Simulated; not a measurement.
# CHAl (triplet): correlated methods under varied settings at a displaced geometry (v2)

What do other methods and options give for CHAl (triplet) at this geometry, and how long do they take?

Method: the settings change from run to run; program: unnamed code, Gaussian basis.

22 further runs of the same task are left out: 4 that didn't finish, 18 set aside as unsound or not needed.

## 1. The system

The geometry is a PBE0/def2-TZVP stationary point (not a proven minimum) with its atoms shifted at random (size 0.100 Å).

3 atoms, charge 0, spin multiplicity 3.

Atoms are counted from 1 here; the program's logs count them from 0.

Bond lengths: Al1–C2 1.912 Å, Al1–H3 1.607 Å. Angles: C2–Al1–H3 171.9°.

## 2. CCSD on ROHF/6-31G

Input file in.yaml:

```yaml
crystal:
  periodic: [false, false, false]
  atoms:
    - {symbol: Al, position_ang: [0.084376, 0.005225, 0.100098]}
    - {symbol: C, position_ang: [-0.080498, 0.013599, -1.804509]}
    - {symbol: H, position_ang: [-0.003878, -0.018825, 1.704411]}
basis:
  gaussian: {orbitals: 6-31G, point_charges: [{charge: -1.00, position_ang: [3.710, -0.019, 0.774]}]}
magnetization: {spin_polarized: false, initial_magnetization: 2}
correlation: {method: ccsd, electrons: outside_noble_gas}
scf: {lower_state_search: light}
```

Command:

```sh
dft run in.yaml --threads 1 --pin off --events-out ev --progress --plain --max-ram 2393MiB
```

Output:

```text
Functional definition: HF
  name "HF"
  cite "Fock, Z. Phys. 61, 126 (1930) doi:10.1007/BF01340294"
  parent pbe
  exchange = exact_x
  correlation = 0
297 factors; integrals over basis functions are off by at most 1.3e-4 eV
mean field evaluation 1: about -7622.3207 eV, gradient 1.3e1 eV
mean field evaluation 2: about -7622.3222 eV, gradient 1.3e1 eV
mean field evaluation 4: about -7623.0095 eV, gradient 3.5e0 eV
mean field evaluation 8: about -7623.0630 eV, gradient 1.2e-1 eV
mean field evaluation 16: about -7623.0553 eV, gradient 7.3e-1 eV
mean field evaluation 32: about -7622.2287 eV, gradient 2.2e0 eV
mean field evaluation 64: about -7622.2895 eV, gradient 4.4e-3 eV
mean field evaluation 96: about -7620.7036 eV, gradient 3.1e0 eV
mean field evaluation 128: about -7620.1589 eV, gradient 8.6e-2 eV
mean field evaluation 160: about -7619.6394 eV, gradient 3.6e-1 eV
mean field evaluation 192: about -7618.8869 eV, gradient 1.2e0 eV
mean field -7623.06343496 eV, -280.1424141367 hartree, gradient 8.3e-6 eV, S^2 2.000000; 13 other end points of the search recorded, 0 dependent functions left out
mean field evaluation 224: about -7623.2669 eV, gradient 2.3e-1 eV
mean field evaluation 256: about -7622.2496 eV, gradient 1.8e0 eV
mean field evaluation 288: about -7622.1084 eV, gradient 1.1e1 eV
mean field evaluation 320: about -7623.1207 eV, gradient 1.1e-3 eV
mean field evaluation 352: about -7623.2688 eV, gradient 2.1e-6 eV
mean field evaluation 384: about -7622.7439 eV, gradient 2.0e0 eV
mean field evaluation 416: about -7622.9278 eV, gradient 2.3e0 eV
mean field evaluation 448: about -7623.1178 eV, gradient 3.0e-2 eV
determinant -7623.06343496 eV, -280.1424141367 hartree, with singles and doubles -7626.13738035 eV, -280.2553795461 hartree
determinant -7622.28948349 eV, -280.1139719448 hartree, with singles and doubles -7625.83399463 eV, -280.2442303267 hartree
determinant -7622.01462933 eV, -280.1038712410 hartree, with singles and doubles -7625.51073384 eV, -280.2323507117 hartree
determinant -7620.33408894 eV, -280.0421125205 hartree, with singles and doubles -7622.96431865 eV, -280.1387716797 hartree
determinant -7620.15452427 eV, -280.0355136405 hartree, with singles and doubles -7622.77858643 eV, -280.1319461463 hartree
determinant -7619.90294338 eV, -280.0262682133 hartree, with singles and doubles -7622.79355468 eV, -280.1324962196 hartree
determinant -7619.63758158 eV, -280.0165163472 hartree, with singles and doubles -7622.24151068 eV, -280.1122089767 hartree
determinant -7623.06343496 eV, -280.1424141367 hartree, with singles and doubles -7626.13872717 eV, -280.2554290411 hartree
determinant -7622.28948349 eV, -280.1139719448 hartree, with singles and doubles -7625.83768641 eV, -280.2443659970 hartree
unrestricted determinant -7623.26881292 eV, -280.1499616376 hartree, S^2 2.7130
6 core orbitals not correlated: weight in the atoms' cores, before any rotation towards them, 1.000 or more for the frozen orbitals, at most 0.000 for the correlated occupied ones
reference -7623.06343496 eV, -280.1424141367 hartree; 5, 3 occupied and 13, 15 virtual orbitals, 297 factors
second order -2.40408493 eV of doubles, -0.02778038 eV of singles
cycle   1  -3.07529313 eV  change   -9.2e-7 eV  update   4.6e-6
Total energy: -7626.13872809 eV, -280.2554290749 hartree
```

It took 1.8 s on 1 thread of Arm Neoverse V1, shared host.

From the report: correlation -3.0753 eV; T1 0.042; largest double amplitude 0.06.

## 3. CASSCF(6,4)/6-31G*

Input file in.yaml:

```yaml
crystal:
  periodic: [false, false, false]
  atoms:
    - {symbol: Al, position_ang: [0.084376, 0.005225, 0.100098]}
    - {symbol: C, position_ang: [-0.080498, 0.013599, -1.804509]}
    - {symbol: H, position_ang: [-0.003878, -0.018825, 1.704411]}
basis:
  gaussian: {orbitals: "6-31G*"}
magnetization: {spin_polarized: false, initial_magnetization: 2}
correlation: {active_space: {window: {electrons: 6, orbitals: 4}, states: [{multiplicity: 3, weights: [1, 1, 1]}]}}
output: {forces: true}
```

Same command.

Output:

```text
Functional definition: HF
  name "HF"
  cite "Fock, Z. Phys. 61, 126 (1930) doi:10.1007/BF01340294"
  parent pbe
  exchange = exact_x
  correlation = 0
601 factors; integrals over basis functions are off by at most 1.2e-7 eV
mean field evaluation 1: about -7622.4475 eV, gradient 1.1e1 eV
mean field evaluation 2: about -7622.4659 eV, gradient 1.1e1 eV
mean field evaluation 4: about -7623.0562 eV, gradient 3.5e0 eV
mean field evaluation 8: about -7623.1089 eV, gradient 1.8e-1 eV
mean field evaluation 16: about -7623.1109 eV, gradient 1.3e-6 eV
mean field evaluation 32: about -7622.2249 eV, gradient 2.2e-1 eV
mean field -7623.11088274 eV, -280.1441578106 hartree, gradient 1.3e-6 eV, S^2 2.000000; 7 other end points of the search recorded, 0 dependent functions left out
reference -7623.11088274 eV, -280.1441578106 hartree; 11, 9 occupied and 25, 27 virtual orbitals, 601 factors
state -7622.99322516 eV, -280.1398339741 hartree
state -7622.00958588 eV, -280.1036858973 hartree
state -7622.00523488 eV, -280.1035260012 hartree
the calculation of the forces begins
Total energy: -7622.33601531 eV, -280.1156819575 hartree
Atom 0 at     0.084376     0.005225     0.100098 Å, force    -0.445663    -0.008093    -2.322549 eV/Å
Atom 1 at    -0.080498     0.013599    -1.804509 Å, force     0.326360    -0.007542     2.939344 eV/Å
Atom 2 at    -0.003878    -0.018825     1.704411 Å, force     0.119304     0.015635    -0.616795 eV/Å
Dipole moment:     0.096494    -0.001366     0.789603 e Å
```

It took 1.1 s on 1 thread of Arm Neoverse V1, shared host.

From the report: 16 determinants; active occupations (of the averaged states) 2.00, 1.33, 1.33, 1.33.

## 4. BCCD on UHF/STO-3G

Input file in.yaml:

```yaml
crystal:
  periodic: [false, false, false]
  atoms:
    - {symbol: Al, position_ang: [0.084376, 0.005225, 0.100098]}
    - {symbol: C, position_ang: [-0.080498, 0.013599, -1.804509]}
    - {symbol: H, position_ang: [-0.003878, -0.018825, 1.704411]}
basis:
  gaussian: {orbitals: STO-3G}
magnetization: {spin_polarized: true, initial_magnetization: 2}
correlation: {method: bccd, electrons: outside_noble_gas}
scf: {omitted_lower_state_checks: [cluster_reference]}
output: {forces: true}
```

Same command.

Output:

```text
Functional definition: HF
  name "HF"
  cite "Fock, Z. Phys. 61, 126 (1930) doi:10.1007/BF01340294"
  parent pbe
  exchange = exact_x
  correlation = 0
these checks for a lower state are left out or cut short: cluster_reference
168 factors; integrals over basis functions are off by at most 2.6e-5 eV
mean field evaluation 1: about -7529.1883 eV, gradient 1.3e1 eV
mean field evaluation 2: about -7529.1930 eV, gradient 1.3e1 eV
mean field evaluation 4: about -7530.5809 eV, gradient 1.2e0 eV
mean field evaluation 8: about -7530.6354 eV, gradient 2.5e-1 eV
mean field evaluation 16: about -7530.6577 eV, gradient 2.5e-6 eV
mean field evaluation 32: about -7526.8707 eV, gradient 7.5e-1 eV
mean field evaluation 64: about -7526.7649 eV, gradient 2.6e-5 eV
mean field -7530.65766291 eV, -276.7465646489 hartree, gradient 2.5e-6 eV, S^2 2.163866; 10 other end points of the search recorded, 0 dependent functions left out
6 core orbitals not correlated: weight in the atoms' cores, before any rotation towards them, 1.000 or more for the frozen orbitals, at most 0.001 for the correlated occupied ones
reference -7530.65766291 eV, -276.7465646489 hartree; 5, 3 occupied and 4, 6 virtual orbitals, 168 factors
second order -1.31700749 eV of doubles, -0.00000000 eV of singles
cycle   1  -1.72468553 eV  change   -4.1e-1 eV  update   9.5e-2
cycle   2  -2.03470213 eV  change   -3.1e-1 eV  update   5.6e-2
cycle   3  -2.16124488 eV  change   -1.3e-1 eV  update   3.9e-2
cycle   4  -2.13630340 eV  change    2.5e-2 eV  update   2.4e-2
cycle   5  -2.18193461 eV  change   -4.6e-2 eV  update   1.3e-2
cycle   6  -2.15893336 eV  change    2.3e-2 eV  update   8.0e-3
cycle   7  -2.15706526 eV  change    1.9e-3 eV  update   4.7e-3
cycle   8  -2.16420618 eV  change   -7.1e-3 eV  update   2.9e-3
cycle   9  -2.16623132 eV  change   -2.0e-3 eV  update   1.5e-3
cycle  10  -2.16520410 eV  change    1.0e-3 eV  update   9.2e-4
cycle  11  -2.16575831 eV  change   -5.5e-4 eV  update   4.3e-4
cycle  12  -2.16598833 eV  change   -2.3e-4 eV  update   2.7e-4
cycle  13  -2.16578919 eV  change    2.0e-4 eV  update   1.8e-4
cycle  14  -2.16582428 eV  change   -3.5e-5 eV  update   1.3e-4
cycle  15  -2.16578724 eV  change    3.7e-5 eV  update   7.5e-5
cycle  16  -2.16581531 eV  change   -2.8e-5 eV  update   5.1e-5
cycle  17  -2.16577035 eV  change    4.5e-5 eV  update   3.0e-5
cycle  18  -2.16576605 eV  change    4.3e-6 eV  update   1.2e-5
cycle  19  -2.16576548 eV  change    5.7e-7 eV  update   7.3e-6
cycle  20  -2.16576657 eV  change   -1.1e-6 eV  update   4.2e-6
cycle  21  -2.16576757 eV  change   -1.0e-6 eV  update   2.2e-6
cycle  22  -2.16576649 eV  change    1.1e-6 eV  update   1.3e-6
cycle  23  -2.16576599 eV  change    5.0e-7 eV  update   6.9e-7
cycle  24  -2.16576606 eV  change   -7.6e-8 eV  update   3.1e-7
WARN: the results are in doubt because among natural orbitals full CI differs from the method by -0.231 eV
the calculation of the forces begins
Total energy: -7532.82342897 eV, -276.8261550837 hartree
Atom 0 at     0.084376     0.005225     0.100098 Å, force     0.367841     0.018353     0.843470 eV/Å
Atom 1 at    -0.080498     0.013599    -1.804509 Å, force    -0.184490    -0.016248     0.224664 eV/Å
Atom 2 at    -0.003878    -0.018825     1.704411 Å, force    -0.183351    -0.002105    -1.068134 eV/Å
Dipole moment:     0.060378    -0.001363     0.540825 e Å
In doubt: among natural orbitals full CI differs from the method by -0.231 eV
Checks for a lower state left out: cluster_reference
```

Wall time 0.6 s (1 thread of Arm Neoverse V1, shared host).

From the report: ⟨S²⟩ of the determinant 2.164 (pure triplet: 2.00); correlation -2.1658 eV; largest double amplitude 0.12. The program marks this result as in doubt; its last lines say why.

## 5. HF/6-31++G**

Input file in.yaml:

```yaml
crystal:
  periodic: [false, false, false]
  atoms:
    - {symbol: Al, position_ang: [0.084376, 0.005225, 0.100098]}
    - {symbol: C, position_ang: [-0.080498, 0.013599, -1.804509]}
    - {symbol: H, position_ang: [-0.003878, -0.018825, 1.704411]}
basis:
  gaussian: {orbitals: "6-31++G**"}
magnetization: {spin_polarized: false, initial_magnetization: 2}
hamiltonian: {xc: hf}
accuracy: high
output: {orbitals: {seedname: orbitals}}
```

The command is unchanged.

Output:

```text
Functional definition: HF
  name "HF"
  cite "Fock, Z. Phys. 61, 126 (1930) doi:10.1007/BF01340294"
  parent pbe
  exchange = exact_x
  correlation = 0
824 factors; integrals over basis functions are off by at most 3.8e-9 eV
mean field evaluation 1: about -7622.3861 eV, gradient 1.5e1 eV
mean field evaluation 2: about -7622.4051 eV, gradient 1.5e1 eV
mean field evaluation 4: about -7623.2998 eV, gradient 4.0e0 eV
mean field evaluation 8: about -7623.3691 eV, gradient 3.8e-1 eV
mean field evaluation 16: about -7623.3722 eV, gradient 3.0e-6 eV
mean field evaluation 32: about -7623.3623 eV, gradient 2.8e-1 eV
mean field evaluation 64: about -7622.7351 eV, gradient 5.3e0 eV
mean field evaluation 96: about -7622.3476 eV, gradient 1.3e0 eV
mean field evaluation 128: about -7623.3708 eV, gradient 1.4e-1 eV
mean field -7623.37215162 eV, -280.1537592647 hartree, gradient 6.3e-8 eV, S^2 2.000000; 4 other end points of the search recorded, 0 dependent functions left out
reference -7623.37215162 eV, -280.1537592647 hartree; 11, 9 occupied and 37, 39 virtual orbitals, 824 factors
Total energy: -7623.37215162 eV, -280.1537592647 hartree
```

It took 1.2 s on 1 thread of Arm Neoverse V1, shared host.

## 6. HF/cc-pVDZ

in.yaml, as its differences from that of step 5:

```diff
@@ -7,6 +7,5 @@
 basis:
-  gaussian: {orbitals: "6-31++G**"}
+  gaussian: {orbitals: cc-pVDZ}
 magnetization: {spin_polarized: false, initial_magnetization: 2}
 hamiltonian: {xc: hf}
-accuracy: high
 output: {orbitals: {seedname: orbitals}}
```

Same command.

Output:

```text
Functional definition: HF
  name "HF"
  cite "Fock, Z. Phys. 61, 126 (1930) doi:10.1007/BF01340294"
  parent pbe
  exchange = exact_x
  correlation = 0
357 factors; integrals over basis functions are off by at most 9.6e-4 eV
mean field evaluation 1: about -7623.0795 eV, gradient 1.2e1 eV
mean field evaluation 2: about -7623.0809 eV, gradient 1.2e1 eV
mean field evaluation 4: about -7623.7412 eV, gradient 3.4e0 eV
mean field evaluation 8: about -7623.7923 eV, gradient 9.7e-3 eV
mean field evaluation 16: about -7623.3391 eV, gradient 4.0e0 eV
mean field evaluation 32: about -7623.4426 eV, gradient 2.1e0 eV
mean field evaluation 64: about -7622.8229 eV, gradient 1.1e0 eV
mean field evaluation 96: about -7622.8856 eV, gradient 9.7e-1 eV
mean field -7623.79229888 eV, -280.1691993917 hartree, gradient 1.9e-5 eV, S^2 2.000000; 4 other end points of the search recorded, 0 dependent functions left out
reference -7623.79229888 eV, -280.1691993917 hartree; 11, 9 occupied and 26, 28 virtual orbitals, 357 factors
Total energy: -7623.79229888 eV, -280.1691993917 hartree
```

Run time: 0.48 s. Hardware: 1 thread of Arm Neoverse V1, shared host.

## 7. CCSDT(Q)/B on UHF/6-31G*

Input file in.yaml:

```yaml
crystal:
  periodic: [false, false, false]
  atoms:
    - {symbol: Al, position_ang: [0.084376, 0.005225, 0.100098]}
    - {symbol: C, position_ang: [-0.080498, 0.013599, -1.804509]}
    - {symbol: H, position_ang: [-0.003878, -0.018825, 1.704411]}
basis:
  gaussian: {orbitals: "6-31G*"}
magnetization: {spin_polarized: true, initial_magnetization: 2}
correlation: {method: ccsdt_q_b, electrons: valence}
```

Same command.

Output:

```text
Functional definition: HF
  name "HF"
  cite "Fock, Z. Phys. 61, 126 (1930) doi:10.1007/BF01340294"
  parent pbe
  exchange = exact_x
  correlation = 0
601 factors; integrals over basis functions are off by at most 1.2e-7 eV
mean field evaluation 1: about -7622.2726 eV, gradient 1.1e1 eV
mean field evaluation 2: about -7622.2915 eV, gradient 1.1e1 eV
mean field evaluation 4: about -7623.1652 eV, gradient 1.5e0 eV
mean field evaluation 8: about -7623.1910 eV, gradient 2.0e-1 eV
mean field evaluation 16: about -7623.1966 eV, gradient 3.8e-2 eV
mean field evaluation 32: about -7623.1609 eV, gradient 3.3e-1 eV
mean field evaluation 64: about -7623.1953 eV, gradient 1.4e-5 eV
mean field evaluation 96: about -7623.1644 eV, gradient 4.7e-5 eV
mean field evaluation 128: about -7623.3732 eV, gradient 5.1e-1 eV
mean field evaluation 160: about -7623.1120 eV, gradient 4.0e0 eV
mean field evaluation 192: about -7623.2927 eV, gradient 1.2e0 eV
mean field evaluation 224: about -7616.9672 eV, gradient 1.4e1 eV
mean field evaluation 256: about -7622.1404 eV, gradient 3.0e0 eV
mean field evaluation 288: about -7623.1363 eV, gradient 7.4e-1 eV
mean field evaluation 320: about -7622.8722 eV, gradient 4.7e-1 eV
mean field evaluation 352: about -7622.9538 eV, gradient 9.0e-1 eV
mean field evaluation 384: about -7622.4291 eV, gradient 2.7e0 eV
mean field evaluation 416: about -7621.2081 eV, gradient 4.0e-1 eV
mean field evaluation 448: about -7622.1804 eV, gradient 1.1e-1 eV
mean field evaluation 480: about -7622.1482 eV, gradient 4.4e-1 eV
mean field evaluation 512: about -7619.0936 eV, gradient 7.9e0 eV
mean field evaluation 544: about -7617.0457 eV, gradient 1.2e1 eV
mean field evaluation 576: about -7621.1528 eV, gradient 1.5e-2 eV
mean field evaluation 608: about -7620.3453 eV, gradient 5.5e-4 eV
mean field evaluation 640: about -7620.3436 eV, gradient 1.3e1 eV
mean field evaluation 672: about -7618.5061 eV, gradient 1.0e1 eV
mean field evaluation 704: about -7623.1998 eV, gradient 2.4e-1 eV
mean field -7623.46025592 eV, -280.1569970382 hartree, gradient 5.3e-6 eV, S^2 2.681557; 21 other end points of the search recorded, 0 dependent functions left out
determinant -7623.46025592 eV, -280.1569970382 hartree, with singles and doubles -7627.44914311 eV, -280.3035859385 hartree
determinant -7623.20237527 eV, -280.1475200991 hartree, with singles and doubles -7627.67475080 eV, -280.3118768684 hartree
determinant -7623.19526861 eV, -280.1472589339 hartree, with singles and doubles -7627.69159913 eV, -280.3124960331 hartree
determinant -7623.16441634 eV, -280.1461251342 hartree, with singles and doubles -7627.02635954 eV, -280.2880489289 hartree
determinant -7622.87026266 eV, -280.1353151857 hartree, with singles and doubles -7627.14026413 eV, -280.2922348454 hartree
determinant -7621.21476316 eV, -280.0744767011 hartree, with singles and doubles -7624.98898245 eV, -280.2131767021 hartree
determinant -7621.15282873 eV, -280.0722006530 hartree, with singles and doubles -7624.75823932 eV, -280.2046970484 hartree
determinant -7621.14821869 eV, -280.0720312372 hartree, with singles and doubles -7624.76096479 eV, -280.2047972074 hartree
determinant -7620.95201409 eV, -280.0648208509 hartree, with singles and doubles -7624.87123479 eV, -280.2088495551 hartree
determinant -7620.34532729 eV, -280.0425255225 hartree, with singles and doubles -7624.15610654 eV, -280.1825690766 hartree
determinant -7623.46025592 eV, -280.1569970382 hartree, with singles and doubles -7627.64359420 eV, -280.3107318845 hartree
determinant -7623.20237527 eV, -280.1475200991 hartree, with singles and doubles -7627.68429812 eV, -280.3122277259 hartree
determinant -7623.19526861 eV, -280.1472589339 hartree, with singles and doubles -7627.69393618 eV, -280.3125819181 hartree
6 core orbitals not correlated: weight in the atoms' cores, before any rotation towards them, 1.000 or more for the frozen orbitals, at most 0.000 for the correlated occupied ones
reference -7623.19526861 eV, -280.1472589339 hartree; 5, 3 occupied and 25, 27 virtual orbitals, 601 factors
second order -3.73563528 eV of doubles, -0.00000000 eV of singles
cycle   1  -4.16586336 eV  change   -4.3e-1 eV  update   1.1e-1
cycle   2  -4.47544948 eV  change   -3.1e-1 eV  update   5.9e-2
cycle   3  -4.79252156 eV  change   -3.2e-1 eV  update   4.2e-2
cycle   4  -4.78061233 eV  change    1.2e-2 eV  update   1.4e-2
cycle   5  -4.78274550 eV  change   -2.1e-3 eV  update   8.7e-3
cycle   6  -4.79032906 eV  change   -7.6e-3 eV  update   4.6e-3
cycle   7  -4.79043417 eV  change   -1.1e-4 eV  update   3.6e-3
cycle   8  -4.78985808 eV  change    5.8e-4 eV  update   2.6e-3
cycle   9  -4.79228622 eV  change   -2.4e-3 eV  update   2.2e-3
cycle  10  -4.79202213 eV  change    2.6e-4 eV  update   1.6e-3
cycle  11  -4.79202224 eV  change   -1.2e-7 eV  update   1.2e-3
cycle  12  -4.79268824 eV  change   -6.7e-4 eV  update   8.6e-4
cycle  13  -4.79320389 eV  change   -5.2e-4 eV  update   6.7e-4
cycle  14  -4.79372478 eV  change   -5.2e-4 eV  update   5.1e-4
cycle  15  -4.79361944 eV  change    1.1e-4 eV  update   4.0e-4
cycle  16  -4.79352221 eV  change    9.7e-5 eV  update   3.0e-4
cycle  17  -4.79345297 eV  change    6.9e-5 eV  update   1.9e-4
cycle  18  -4.79347421 eV  change   -2.1e-5 eV  update   1.4e-4
cycle  19  -4.79348206 eV  change   -7.8e-6 eV  update   8.5e-5
cycle  20  -4.79349253 eV  change   -1.0e-5 eV  update   6.6e-5
cycle  21  -4.79346796 eV  change    2.5e-5 eV  update   4.2e-5
cycle  22  -4.79345502 eV  change    1.3e-5 eV  update   3.2e-5
cycle  23  -4.79345228 eV  change    2.7e-6 eV  update   2.4e-5
cycle  24  -4.79346197 eV  change   -9.7e-6 eV  update   1.5e-5
cycle  25  -4.79347536 eV  change   -1.3e-5 eV  update   9.7e-6
cycle  26  -4.79348032 eV  change   -5.0e-6 eV  update   5.7e-6
cycle  27  -4.79348140 eV  change   -1.1e-6 eV  update   3.0e-6
cycle  28  -4.79348069 eV  change    7.1e-7 eV  update   1.9e-6
cycle  29  -4.79348156 eV  change   -8.6e-7 eV  update   1.3e-6
cycle  30  -4.79348156 eV  change   -7.7e-9 eV  update   7.6e-7
perturbative correction -0.02134198 eV, -0.0007843031 hartree
Total energy: -7628.01009214 eV, -280.3242004354 hartree
```

Run time: 17 s. Hardware: 1 thread of Arm Neoverse V1, shared host.

From the report: ⟨S²⟩ of the determinant 2.019 (pure triplet: 2.00); correlation -4.8148 eV; T1 0.044; largest double amplitude 0.10.

## 8. The runs in one table

 † marks a result that the program doubts.

```tsv
level	correlated	functions	energy (eV)	time
CCSD on ROHF/6-31G (beside a point charge)	outside noble gas	24	-7626.1387	1.8 s
CASSCF(6,4)/6-31G* (mean of several states)		36	-7622.3360	1.1 s
BCCD on UHF/STO-3G †	outside noble gas	15	-7532.8234	0.6 s
HF/6-31++G**		48	-7623.3722	1.2 s
HF/cc-pVDZ		37	-7623.7923	0.48 s
CCSDT(Q)/B on UHF/6-31G*	valence	36	-7628.0101	17 s
```

## 9. Results

```
quantity                           value
    runs                               6
quickest              HF/cc-pVDZ, 0.48 s
 slowest  CCSDT(Q)/B on UHF/6-31G*, 17 s
```

What this shows: Total energies in different bases, with other cores or another treatment of relativity can't be set against each other. CCSDT(Q)/B on UHF/6-31G* took 35 times as long as HF/cc-pVDZ; the jobs differ in more than the method.
